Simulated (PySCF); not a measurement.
# A workflow on CHFO (formyl fluoride)

We compute a structure relaxation (revPBE/6-31G*), then the harmonic vibrations, then the energy (CCSD(T)/Roos-DZ), then energy and one-electron properties (QTP17/def2-TZVPD) of CHFO (formyl fluoride). Input form: a Python script.

Program for the calculation: PySCF 2.14.0.

**What was measured.**

NIST CCCBDB quotes, for the gas: dipole moment 2.02 D.

How close the calculation comes is told below.

**1. The structure to begin with**

The species is CHFO (4 atoms), meant as a singlet with charge 0. SMILES: `O=CF`. All atoms were displaced at random from a relaxed shape. The run starts from this shape.

Bond lengths: O1–C2 0.887 Å, C2–F3 1.389 Å, C2–H4 1.156 Å. Angles: O1–C2–F3 123.1°, O1–C2–H4 141.0°, F3–C2–H4 95.6°.

**2. A geometry optimisation at revPBE/6-31G(d) (spherical functions, IEF-PCM benzene) (run 1)**

File job.py:

```python
# formyl fluoride
from pyscf import gto, dft, solvent
from pyscf.geomopt.geometric_solver import kernel as optimise

molecule = gto.Mole()
molecule.atom = [
    ('O', (-0.824838, 0.158653, 0.766513)),
    ('C', (-0.175442, 0.078247, 0.167890)),
    ('F', (0.565152, -1.085028, 0.004664)),
    ('H', (0.442704, 0.710075, -0.576970)),
]
molecule.verbose = 3
molecule.charge = 0
molecule.basis = '6-31g*'
molecule.max_memory = 1860
molecule.spin = 0
molecule.build()

calc0 = dft.RKS(molecule)
calc0.xc = 'revpbe'
calc0 = calc0.PCM()
calc0.with_solvent.method = 'IEF-PCM'
calc0.with_solvent.eps = 2.2706
converged, mol_eq = optimise(calc0, maxsteps=100, convergence_set='GAU_TIGHT')
print('converged:', converged)
print(mol_eq.tostring())

calc0.reset(mol_eq)
molecule = mol_eq
calc0.kernel()
e_final = calc0.e_tot
print('E(%s) = %.9f' % ('REVPBE', e_final))
```

Started as:

```sh
$ OMP_NUM_THREADS=1 python job.py
```

Standard output:

```text
convergence_set           GAU_TIGHT
[... 41 lines left out ...]
WARN: PCM is an experimental feature. It is still in testing.
[... 82 lines left out ...]
Inverse iteration for Cartesians failed
[... 1 line left out ...]
Warning: OutOfPlane atoms are the same, ordering is different
[... 91 lines left out ...]
WARN: PCM is an experimental feature. It is still in testing.
[... 118 lines left out ...]
converged SCF energy = -213.701677496707
[... 134 lines left out ...]
WARN: PCM is an experimental feature. It is still in testing.
[... 117 lines left out ...]
converged SCF energy = -213.701681952036
[... 134 lines left out ...]
WARN: PCM is an experimental feature. It is still in testing.
[... 107 lines left out ...]
Converged! =D
[... 1 line left out ...]
converged: True
O          -0.94630729        0.33498844        0.85254050
C          -0.07215614        0.04307212        0.08363757
F           0.42150794       -1.22411564       -0.03401223
H           0.45832294        0.70669809       -0.62454811

WARN: PCM is an experimental feature. It is still in testing.
Features and APIs may be changed in the future.

converged SCF energy = -213.701680753582
E(REVPBE) = -213.701680754
```

Wall time 2.3 min (1 thread of Arm Neoverse V1, shared host); peak memory 0.44 GiB.

Step by step:

| step | energy from the first frame kept (eV) | largest force (eV/Å) |
| --- | --- | --- |
| 0 | 0.0000 | 86.4610 |
| 2 | -8.3609 | 14.6814 |
| 4 | -8.8872 | 7.2393 |
| 6 | -9.0170 | 9.8457 |
| 8 | -9.5043 | 0.3463 |
| 10 | -9.5054 | 0.0134 |
| 12 | -9.5054 | 0.0458 |
| 14 | -9.5054 | 0.0279 |
| 16 | -9.5054 | 0.0076 |
| 18 | -9.5055 | 0.0175 |
| 20 | -9.5055 | 0.0226 |
| 22 | -9.5055 | 0.0056 |
| 24 | -9.5055 | 0.0188 |
| 26 | -9.5055 | 0.0130 |
| 28 | -9.5055 | 0.0082 |
| 30 | -9.5054 | 0.0045 |
| 32 | -9.5055 | 0.0045 |
| 33 | -9.5055 | 0.0046 |

After the run. Bond lengths: O1–C2 1.200 Å, C2–F3 1.365 Å, C2–H4 1.106 Å. Angles: O1–C2–F3 123.0°, O1–C2–H4 127.8°, F3–C2–H4 109.2°.

**3. The harmonic vibrations at revPBE/6-31G(d) (spherical functions, IEF-PCM benzene) (run 2)**

File calc.py:

```python
from pyscf import gto, dft, solvent, symm
from pyscf.hessian import thermo

mol = gto.Mole()
mol.atom = [
    ('O', (-0.789339, 0.682098, 0.574115)),
    ('C', (0.084812, 0.390182, -0.194787)),
    ('F', (0.578476, -0.877006, -0.312437)),
    ('H', (0.615291, 1.053808, -0.902973)),
]
mol.max_memory = 1860
mol.basis = '6-31g*'
mol.charge = 0
mol.verbose = 3
mol.build()

myscf = dft.RKS(mol, xc='revpbe')
myscf = myscf.PCM()
myscf.with_solvent.method = 'IEF-PCM'
myscf.with_solvent.eps = 2.2706  # benzene
myscf.kernel()

e_final = myscf.e_tot
print(f'total energy: {e_final:.8f} hartree')
hess = myscf.Hessian().kernel()
modes = thermo.harmonic_analysis(mol, hess)
thermo.dump_normal_mode(mol, modes)
symm.geom.TOLERANCE = 1e-3  # for the symmetry number
th = thermo.thermo(myscf, modes['freq_au'], 298.15, 101325)
thermo.dump_thermo(mol, th)
```

Started as:

```sh
$ OMP_NUM_THREADS=1 python calc.py
```

Standard output:

```text
WARN: PCM is an experimental feature. It is still in testing.
Features and APIs may be changed in the future.

converged SCF energy = -213.701680753654
total energy: -213.70168075 hartree
Mode                                 0                   1                   2
Irrep
Freq [cm^-1]                      636.5651            998.6115           1043.1739
Reduced mass [au]                  12.9120              1.6689              8.0428
Force const [Dyne/A]                3.0827              0.9805              5.1567
Char temp [K]                     915.8754           1436.7796           1500.8950
Normal mode                   x     y     z       x     y     z       x     y     z
       0   O                 0.07 -0.14 -0.02   -0.03 -0.01 -0.03   -0.02 -0.02  0.03
       1   C                 0.07  0.07 -0.08    0.12  0.04  0.12   -0.01  0.21 -0.05
       2   F                -0.10  0.07  0.08   -0.02 -0.01 -0.02    0.03 -0.13  0.01
       3   H                 0.05  0.09 -0.08   -0.51 -0.15 -0.53   -0.03  0.23 -0.03
Mode                                 3                   4                   5
Irrep
Freq [cm^-1]                     1348.1926           1831.3809           3041.6527
Reduced mass [au]                   1.1201              9.2666              1.0991
Force const [Dyne/A]                1.1995             18.3116              5.9912
Char temp [K]                    1939.7490           2634.9493           4376.2610
Normal mode                   x     y     z       x     y     z       x     y     z
       0   O                -0.04 -0.02  0.04   -0.12  0.04  0.10   -0.01  0.00  0.00
       1   C                -0.01  0.06 -0.01    0.16 -0.06 -0.13    0.05  0.05 -0.06
       2   F                 0.01  0.01 -0.01   -0.00  0.00  0.00   -0.00  0.00  0.00
       3   H                 0.54 -0.70 -0.32    0.04  0.17 -0.08   -0.45 -0.57  0.61
temperature 298.1500 [K]
pressure 101325.00 [Pa]
Rotational constants [GHz] 89.21783 11.34692 10.06662
Symmetry number 1
Zero-point energy (ZPE) 0.02027 [Eh]   53231.290 [J/mol]
                           tot       elec      trans        rot        vib
Entropy [J/mol/K]       247.288      0.000    157.031     87.794      2.463
Cv [J/mol/K]             32.538      0.000     12.472     12.472      7.595
Cp [J/mol/K]             40.852      0.000     20.786     12.472      7.595
Internal energy [J/mol]                      3718.434   3718.434  53807.662
Internal energy [Eh]   -213.67835  -213.70168
Enthalpy [J/mol]                             6197.391   3718.434  53807.662
Enthalpy [Eh]          -213.67741
Gibbs free energy [J/mol]                  -40621.253 -22457.363  53073.317
Gibbs free energy [Eh] -213.70549
```

Wall time 28 s (1 thread of Arm Neoverse V1, shared host); peak memory 0.56 GiB.

**4. The energy at CCSD(T)/Roos-DZ (sfX2C) (run 3)**

File calc.py:

```python
from pyscf import gto, cc

system = gto.Mole()
system.atom = [
    ('O', (-0.946307, 0.334988, 0.852540)),
    ('C', (-0.072156, 0.043072, 0.083638)),
    ('F', (0.421508, -1.224116, -0.034012)),
    ('H', (0.458323, 0.706698, -0.624548)),
]
system.charge = 0
system.max_memory = 1860
system.verbose = 3
system.basis = 'roos-dz'
system.build()

calc0 = system.RHF()
calc0 = calc0.x2c()
calc0.kernel()

mycc = cc.CCSD(calc0, frozen=3)
mycc.kernel()
e_t = mycc.ccsd_t()
energy = mycc.e_tot + e_t
print('Final energy', energy)
calc0.analyze()
```

Started as:

```sh
$ OMP_NUM_THREADS=1 python calc.py
```

Standard output:

```text
converged SCF energy = -212.979903147062
[... 11 lines left out ...]
MO #8   energy= -0.729229935705866 occ= 2
[... 9 lines left out ...]
MO #18  energy= 0.23810568687169   occ= 0
[... 9 lines left out ...]
MO #28  energy= 0.599075677931435  occ= 0
[... 9 lines left out ...]
MO #38  energy= 1.0111797539436    occ= 0
[... 9 lines left out ...]
MO #48  energy= 1.74349086696884   occ= 0
[... 9 lines left out ...]
MO #58  energy= 2.66582562495714   occ= 0
[... 9 lines left out ...]
MO #68  energy= 4.00975661747686   occ= 0
[... 9 lines left out ...]
MO #78  energy= 7.3563066576348    occ= 0
[... 5 lines left out ...]
Dipole moment(X, Y, Z, Debye):  1.49453,  1.04409, -1.75783
```

It took 19 s on 1 thread of Arm Neoverse V1, shared host; peak memory 0.34 GiB.

**5. The charge distribution at QTP17/def2-TZVPD (density fitting) (run 4)**

File input.xyz:

```xyz
4

O     -0.946307     0.334988     0.852540
C     -0.072156     0.043072     0.083638
F      0.421508    -1.224116    -0.034012
H      0.458323     0.706698    -0.624548
```

File job.py:

```python
# formyl fluoride
import numpy
from pyscf import gto, scf, dft, lo
from pyscf import df

system = gto.M(
    atom='input.xyz',
    verbose=4,
    charge=0,
    max_memory=1860,
    spin=0,
    basis='def2-tzvpd',
)

mf = dft.RKS(system, xc='qtp17')
mf = mf.density_fit(auxbasis=df.aug_etb(system, beta=2.0))
mf.kernel()

e_tot = mf.e_tot
print('E = %.10f Eh' % e_tot)
mf.analyze()
quad = mf.quad_moment()
occ = mf.mo_coeff[:, mf.mo_occ > 0]
iaos = lo.vec_lowdin(lo.iao.iao(system, occ), mf.get_ovlp())
c = iaos.T @ mf.get_ovlp() @ occ
pop_iao, q_iao = scf.hf.mulliken_pop(lo.iao.reference_mol(system), (c * mf.mo_occ[mf.mo_occ > 0]) @ c.T, numpy.eye(c.shape[0]), verbose=0)
print('IAO charges', numpy.round(q_iao, 4))
```

Started as:

```sh
$ OMP_NUM_THREADS=1 python job.py
```

Standard output:

```text
PySCF version 2.14.0

[... 97 lines left out ...]
Two-electron Coulomb Energy =          170.210898996306184
[... 17 lines left out ...]
MO #15  energy= 0.0631370880948507 occ= 0
[... 15 lines left out ...]
MO #31  energy= 0.373885452351024  occ= 0
[... 15 lines left out ...]
MO #47  energy= 0.793141459411206  occ= 0
[... 15 lines left out ...]
MO #63  energy= 1.74449601982095   occ= 0
[... 15 lines left out ...]
MO #79  energy= 2.87297836782223   occ= 0
[... 15 lines left out ...]
MO #95  energy= 4.1608526444935    occ= 0
[... 15 lines left out ...]
MO #111 energy= 7.08913312375658   occ= 0
[... 148 lines left out ...]
Dipole moment(X, Y, Z, Debye):  1.40207,  1.00627, -1.65678
[... 2 lines left out ...]
IAO charges [-0.4     0.5601 -0.316   0.1559]
```

Wall time 6.6 s (1 thread of Arm Neoverse V1, shared host); peak memory 0.41 GiB.

Atomic charges (e):

```csv
atom,Mulliken,IAO
O1,-0.378,-0.400
C2,+0.342,+0.560
F3,-0.215,-0.316
H4,+0.251,+0.156
```

**6. What came out**

| quantity | value |
| --- | --- |
| run 1, revPBE/6-31G*: total energy at the end | -213.70168 Eh |
| run 1, revPBE/6-31G*: dipole moment | 2.07 D |
| run 1, revPBE/6-31G*: HOMO energy | -7.25 eV |
| run 1, revPBE/6-31G*: LUMO energy | -1.68 eV |
| run 1, revPBE/6-31G*: HOMO–LUMO gap | 5.57 eV |
| run 1, revPBE/6-31G*: solvent term in the energy | -6.5 kJ/mol |
| run 2, revPBE/6-31G*: lowest harmonic wavenumber | 637 cm⁻¹ |
| run 2, revPBE/6-31G*: highest harmonic wavenumber | 3042 cm⁻¹ |
| run 2, revPBE/6-31G*: zero-point energy | 53.2 kJ/mol |
| run 2, revPBE/6-31G*: ideal-gas entropy at 298.15 K (symmetry number 1 as used) | 59.1 cal/(mol K) |
| run 3, CCSD(T)/Roos-DZ: total energy | -213.58443 Eh |
| run 3, CCSD(T)/Roos-DZ: dipole moment (Hartree–Fock density) | 2.53 D |
| run 3, CCSD(T)/Roos-DZ: HOMO energy (Hartree–Fock orbitals) | -14.02 eV |
| run 3, CCSD(T)/Roos-DZ: LUMO energy (Hartree–Fock orbitals) | 1.20 eV |
| run 3, CCSD(T)/Roos-DZ: HOMO–LUMO gap (Hartree–Fock orbitals) | 15.22 eV |
| run 3, CCSD(T)/Roos-DZ: correlation energy (3 core orbitals frozen) | -604.5 mEh |
| run 3, CCSD(T)/Roos-DZ: (T) correction | -22.45 mEh |
| run 3, CCSD(T)/Roos-DZ: T1 diagnostic | 0.018 |
| run 4, QTP17/def2-TZVPD: total energy | -213.12859 Eh |
| run 4, QTP17/def2-TZVPD: dipole moment | 2.39 D |
| run 4, QTP17/def2-TZVPD: HOMO energy | -12.28 eV |
| run 4, QTP17/def2-TZVPD: LUMO energy | 0.26 eV |
| run 4, QTP17/def2-TZVPD: HOMO–LUMO gap | 12.53 eV |

The optimisation (run 1, revPBE/6-31G*) took 33 steps and changed the energy by -9.505 eV. All 6 modes (run 2, revPBE/6-31G*) are real, so the shape is a minimum at this level. Mulliken charges (run 3, CCSD(T)/Roos-DZ) of the mean-field density run from -0.41 on O1 to +0.55 on C2; they depend strongly on the basis. The triples (run 3, CCSD(T)/Roos-DZ) make up 3.7 % of the correlation energy. Mulliken charges (run 4, QTP17/def2-TZVPD) run from -0.38 on O1 to +0.34 on C2; in a basis this large or diffuse they mean little. At QTP17/def2-TZVPD: Experiment gives 2.02 D for the dipole moment (NIST CCCBDB), so the computed value is 0.37 D (18 %) too high.
